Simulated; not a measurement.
For rhombohedral A7 Bi, BLYP (plane waves, PAW) gives:

```
Item                       Result
-------------------  ------------
lattice parameter a       4.632 Å
c axis length            13.804 Å
cohesive energy      2.25 eV/atom
```

Q: What does r²SCANh (PAW) give for the same quantities?

A: 
- lattice constant a: 4.507 Å (falls by 2.7 %)
- lattice parameter c: 12.512 Å (falls by 9.4 %)
- cohesive energy: 2.21 eV/atom (drops by 0.04 eV/atom)

For comparison: lattice constant a 4.533 Å (measured, low temperature, zero-point motion not removed, hexagonal setting; as tabulated in Arnaud et al. (2016), arXiv:1602.08959); lattice parameter c 11.796 Å (measured, low temperature, zero-point motion not removed, hexagonal setting; as tabulated in Arnaud et al. (2016), arXiv:1602.08959).

Changes are worked out from the printed values.

Unless a cell is named, each level is at its own relaxed cell (BLYP 42.75, r²SCANh 36.68 Å³/atom).

Levels without +SOC leave out spin–orbit coupling, which shifts energies and cells of such heavy elements.

Caveats: for a layered or molecular solid the relaxed cell lies over 5 % above the published volume, where the minimum can be shallow (BLYP); the cell comes from a level without a dispersion term, which matters for the spacing of layers, chains or molecules (BLYP, r²SCANh). The program's density-functional and Hartree–Fock values are scalar-relativistic unless marked +SOC, with PAW data made under PBE.
